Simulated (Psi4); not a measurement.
**CO (carbon monoxide) at wB97X-V/aug-cc-pVTZ**

What is the energy change on altering one bond length of CO (carbon monoxide) at wB97X-V/aug-cc-pVTZ? 

The results are computed with Psi4 1.11.

2 further runs of the same task are left out: 1 that didn't finish, 1 set aside as unsound or not needed.

**Measured values to compare with.**

NIST CCCBDB quotes, for the gas: dipole moment 0.11 D.

How close the calculation comes is told below.

## 1. The molecule

The species is CO (2 atoms), meant as a singlet with charge 0. SMILES: `[C-]#[O+]`. The coordinates come from a PBE0-D4/def2-TZVP relaxation.

Bond lengths: C1–O2 1.123 Å.

## 2. The energy at wB97X-V/aug-cc-pVTZ

input.json

```json
{
  "schema_name": "qcschema_input",
  "schema_version": 1,
  "molecule": {
    "schema_name": "qcschema_molecule",
    "schema_version": 2,
    "symbols": ["C", "O"],
    "geometry": [0.90687957, -0.29309652, 0.4671403, -0.90687957, 0.29309652, -0.4671403],
    "molecular_charge": 0,
    "molecular_multiplicity": 1,
    "fix_symmetry": "c1"
  },
  "driver": "energy",
  "model": {
    "method": "wb97x-v",
    "basis": "aug-cc-pVTZ"
  },
  "keywords": {
    "reference": "rks",
    "puream": true,
    "e_convergence": 1e-09,
    "d_convergence": 1e-08,
    "scf_type": "pk",
    "dft_radial_points": 99,
    "dft_spherical_points": 590
  }
}
```

Started as:

```console
$ psi4 --qcschema input.json -n 1 --memory 1600MB
```

stdout:

```text
[...]
  Running in c1 symmetry.
[...]
  Nuclear repulsion =   22.611783245024760
[...]
  Multiplicity = 1
[...]
  Nalpha       = 7
  Nbeta        = 7
[...]
    Number of basis functions: 92
[...]
   @RKS iter   1:  -113.28433886644626   -7.07924e-01   3.77964e-03 ADIIS/DIIS
[...]
   @RKS iter   9:  -113.32149527434052   -1.69109e-11   4.43688e-09 DIIS
[...]
    Orbital Energies [Eh]
    ---------------------
    Doubly Occupied:
       1A    -19.325074     2A    -10.389478     3A     -1.300350
       4A     -0.697090     5A     -0.592651     6A     -0.592651
       7A     -0.492924
[...]
  @RKS Final Energy:  -113.32149527434052
   => Energetics <=
    Nuclear Repulsion Energy =             22.6117832450247604
    One-Electron Energy =                -198.4668744919334245
    Two-Electron Energy =                  72.3184355159360024
    DFT Exchange-Correlation Energy =      -9.8439658609082077
    Empirical Dispersion Energy =           0.0000000000000000
    VV10 Nonlocal Energy =                  0.0591263175403549
    Total Energy =                       -113.3214952743405206
[...]
 Multipole Moments:
 ------------------------------------------------------------------------------------
     Multipole            Electronic (a.u.)      Nuclear  (a.u.)        Total (a.u.)
 ------------------------------------------------------------------------------------
 L = 1.  Multiply by 2.5417464519 to convert [e a0] to [Debye]
 Dipole X            :         -0.0000000            0.0000000           -0.0000000
 Dipole Y            :          0.0000000            0.0000000            0.0000000
 Dipole Z            :         -0.0348937           -0.0023137           -0.0372074
 Magnitude           :                                                    0.0372074
[...]
```

The result, in JSON:

```text
{
 "driver": "energy",
 "model": {
  "method": "wb97x-v",
  "basis": "aug-cc-pVTZ"
 },
 "success": true,
 "return_result": -113.32149527434052,
 "properties": {
  "calcinfo_nbasis": 92,
  "calcinfo_nmo": 92,
  "calcinfo_nalpha": 7,
  "calcinfo_nbeta": 7,
  "calcinfo_natom": 2,
  "nuclear_repulsion_energy": 22.61178324502476,
  "return_energy": -113.32149527434052,
  "scf_one_electron_energy": -198.46687449193342,
  "scf_two_electron_energy": 72.318435515936,
  "scf_vv10_energy": 0.05912631754035493,
  "scf_xc_energy": -9.843965860908208,
  "scf_dipole_moment": [-1.7986041010315856e-15, 1.60135879902568e-15, -0.03720739607789747],
  "scf_total_energy": -113.32149527434052,
  "scf_iterations": 9
 }
}
```

Run time: 9.3 s. Hardware: 1 thread of Intel Xeon 6975P-C (Granite Rapids), shared host; peak memory 0.73 GiB.

## 3. The distorted shape at the same level

run.py

```python
import psi4

psi4.set_memory('1600 MB')
psi4.set_num_threads(1)
psi4.set_output_file('run.log', False)

geom = psi4.geometry("""
0 1
C      2.35789443    -0.76205285     1.21456855
O     -0.90687957     0.29309652    -0.46714030
units bohr
symmetry c1
""")

options = {'basis': 'aug-cc-pVTZ', 'reference': 'rks', 'puream': True, 'e_convergence': 1e-09, 'd_convergence': 1e-08, 'scf_type': 'pk', 'dft_radial_points': 99, 'dft_spherical_points': 590}
psi4.set_options(options)

e_tot, wfn = psi4.energy('wb97x-v', return_wfn=True)
print(f'wb97x-v energy: {e_tot:.10f} Eh')
```

Started as:

```console
$ python run.py
```

run.log:

```text
[...]
  Running in c1 symmetry.
[...]
  Nuclear repulsion =   12.562073422163358
[...]
  Multiplicity = 1
[...]
  Nalpha       = 7
  Nbeta        = 7
[...]
    Number of basis functions: 92
[...]
   @RKS iter   1:  -112.34229317295826   -6.07177e-01   1.10674e-02 DIIS/ADIIS
[...]
   @RKS iter  14:  -112.92859782580415   -5.98277e-12   4.39690e-09 DIIS
[...]
    Orbital Energies [Eh]
    ---------------------
    Doubly Occupied:
       1A    -19.294554     2A    -10.570812     3A     -1.024793
       4A     -0.749181     5A     -0.446277     6A     -0.413244
       7A     -0.413244
[...]
  @RKS Final Energy:  -112.92859782580415
   => Energetics <=
    Nuclear Repulsion Energy =             12.5620734221633583
    One-Electron Energy =                -178.7335151500695929
    Two-Electron Energy =                  62.7124593988303829
    DFT Exchange-Correlation Energy =      -9.5291624338003693
    Empirical Dispersion Energy =           0.0000000000000000
    VV10 Nonlocal Energy =                  0.0595469370720718
    Total Energy =                       -112.9285978258041325
[...]
 Multipole Moments:
 ------------------------------------------------------------------------------------
     Multipole            Electronic (a.u.)      Nuclear  (a.u.)        Total (a.u.)
 ------------------------------------------------------------------------------------
 L = 1.  Multiply by 2.5417464519 to convert [e a0] to [Debye]
 Dipole X            :         -0.0000000           -0.0000000           -0.0000000
 Dipole Y            :         -0.0000000            0.0000000           -0.0000000
 Dipole Z            :          1.2307450           -0.0041646            1.2265803
 Magnitude           :                                                    1.2265803
[...]
```

Standard output:

```text
wb97x-v energy: -112.9285978258 Eh
```

Run time: 13 s. Hardware: 1 thread of Intel Xeon 6975P-C (Granite Rapids), shared host; peak memory 0.71 GiB.

## 4. Summary of results

At wB97X-V/aug-cc-pVTZ:

| quantity | value |
| --- | --- |
| first shape: total energy | -113.32150 Eh |
| first shape: dipole moment | 0.09 D |
| first shape: HOMO energy | -13.41 eV |
| first shape: LUMO energy | 1.45 eV |
| first shape: HOMO–LUMO gap | 14.86 eV |
| distorted shape: total energy | -112.92860 Eh |
| distorted shape: dipole moment | 3.12 D |
| distorted shape: HOMO energy | -11.24 eV |
| distorted shape: LUMO energy | -3.16 eV |
| distorted shape: HOMO–LUMO gap | 8.09 eV |
| energy change with the C1–O2 bond stretched from 1.123 to 2.022 Å | 10.691 eV |

**Reading.** With the C1–O2 bond stretched from 1.123 to 2.022 Å the energy rises by 10.69 eV (247 kcal/mol). The first shape isn't relaxed at this level, so the change isn't measured from a minimum. A restricted reference can't describe the breaking bond well at this length. Experiment gives 0.11 D for the dipole moment (NIST CCCBDB), so the computed value is 0.02 D (14 %) too low.
